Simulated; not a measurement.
# CHSi (quartet): inputs that go wrong at distance C2–H3 = 2.441 Å

3 inputs are run for CHSi (quartet) as typed; the log has to tell whether the result can be used and what must change.

Computed with an electronic-structure code, Gaussian basis. Level: the settings change from run to run.

18 further runs of the same task are left out: 2 for a mislabelled method, 13 that didn't finish, 3 set aside as unsound or not needed.

**1. The geometry**

The geometry derives from a PBE0/def2-TZVP stationary point (not a proven minimum). One bond is set to the value named and the two fragments are kept rigid.

3 atoms, charge 0, spin multiplicity 4.

Atoms are counted from 1 here; the program's logs count them from 0.

Bond lengths: Si1–C2 1.893 Å.

**2. Try 1**

in.yaml reads:

```yaml
crystal:
  periodic: [false, false, false]
  atoms:
    - {symbol: Si, position_ang: [0.000000, 0.010469, 0.641737]}
    - {symbol: C, position_ang: [0.000000, -0.149107, -1.244050]}
    - {symbol: H, position_ang: [0.000000, 1.485057, -3.057331]}
basis:
  gaussian: {orbitals: 6-31G}
correlation: {method: sc_nevpt2, electrons: all, active_space: {window: {electrons: 5, orbitals: 5}}}
scf: {lower_state_search: light}
magnetization: {spin_polarized: true, initial_magnetization: 3}
```

Command:

```bash
dft run in.yaml --threads 1 --pin off --events-out ev --progress --plain --max-ram 2393MiB
```

Output:

```text
Error: invalid value for `correlation.active_space`: it starts from restricted Hartree–Fock orbitals; set hamiltonian.xc: hf without magnetization.spin_polarized
```

Wall time 0.03 s (1 thread of Arm Neoverse V2, shared host).

**Diagnosis.** The run was refused. An active space is asked on unrestricted orbitals. To mend it, drop spin_polarized: true.

**3. Try 2**

in.yaml reads:

```yaml
crystal:
  periodic: [false, false, false]
  atoms:
    - {symbol: Si, position_ang: [0.000000, 0.010469, 0.641737]}
    - {symbol: C, position_ang: [0.000000, -0.149107, -1.244050]}
    - {symbol: H, position_ang: [0.000000, 1.485057, -3.057331]}
basis:
  gaussian: {orbitals: 6-31G}
magnetization: {spin_polarized: false, initial_magnetization: 3}
correlation: {method: fic_mrcisd_q, electrons: outside_noble_gas, active_space: {window: {electrons: 5, orbitals: 5}, states: [{multiplicity: 4, weights: [1, 1, 1, 1, 1, 1, 1, 1, 1, 1, 1, 1, 1, 1, 1, 1, 1, 1, 1, 1, 1, 1, 1, 1, 1, 1, 1, 1, 1, 1]}]}}
scf: {lower_state_search: off}
```

Launched as before.

Output:

```text
Functional definition: HF
  name "HF"
  cite "Fock, Z. Phys. 61, 126 (1930) doi:10.1007/BF01340294"
  parent pbe
  exchange = exact_x
  correlation = 0
these checks for a lower state are left out or cut short: stability, starts, cluster_reference, orbital_swaps, neighbouring_geometries, increment
513 factors; integrals over basis functions are off by at most 8.5e-8 eV
mean field evaluation 1: about -8896.0387 eV, gradient 9.8e0 eV
mean field evaluation 2: about -8896.0409 eV, gradient 9.9e0 eV
mean field evaluation 4: about -8898.4541 eV, gradient 4.4e0 eV
mean field evaluation 8: about -8898.8930 eV, gradient 5.5e-1 eV
mean field evaluation 16: about -8898.8953 eV, gradient 8.0e-2 eV
mean field -8898.96018712 eV, -327.0307549450 hartree, gradient 1.6e-6 eV, S^2 3.750000; 0 other end points of the search recorded, 0 dependent functions left out
reference -8898.96018712 eV, -327.0307549450 hartree; 12, 9 occupied and 12, 15 virtual orbitals, 513 factors
Error: 30 states are sought, and the space of determinants holds 24 states of this symmetry and spin
```

Wall time 0.18 s (1 thread of Arm Neoverse V2, shared host).

What is wrong: The run stopped with an error. The list of states asked for (weights, spin or count) can't be met. To mend it, mend what the message names.

**4. Try 3**

in.yaml reads:

```yaml
crystal:
  periodic: [false, false, false]
  atoms:
    - {symbol: Si, position_ang: [0.000000, 0.010469, 0.641737]}
    - {symbol: C, position_ang: [0.000000, -0.149107, -1.244050]}
    - {symbol: H, position_ang: [0.000000, 1.485057, -3.057331]}
basis:
  gaussian: {orbitals: 6-31G}
magnetization: {spin_polarized: false, initial_magnetization: 3}
correlation: {method: sc_nevpt2, electrons: valence, active_space: {window: {electrons: 5, orbitals: 5}, states: [{multiplicity: 4, weights: [1, 1]}], root: 2}}
```

Launched as before.

Output:

```text
Error: the active space averages no state 2, counted from zero
```

Wall time 0.03 s (1 thread of Arm Neoverse V2, shared host).

What is wrong: The run was refused. The root asked for lies beyond the states averaged. Cure: average more states or name a lower root.

**5. How the runs ended**

```
try                level                ended                                                               cause    time
  1    NEVPT2(5,5)/6-31G              refused                   an active space is asked on unrestricted orbitals  0.03 s
  2  MRCISD+Q(5,5)/6-31G  stopped by an error  the list of states asked for (weights, spin or count) can't be met  0.18 s
  3    NEVPT2(5,5)/6-31G              refused                  the root asked for lies beyond the states averaged  0.03 s
```

2 refused, 1 stopped by an error.
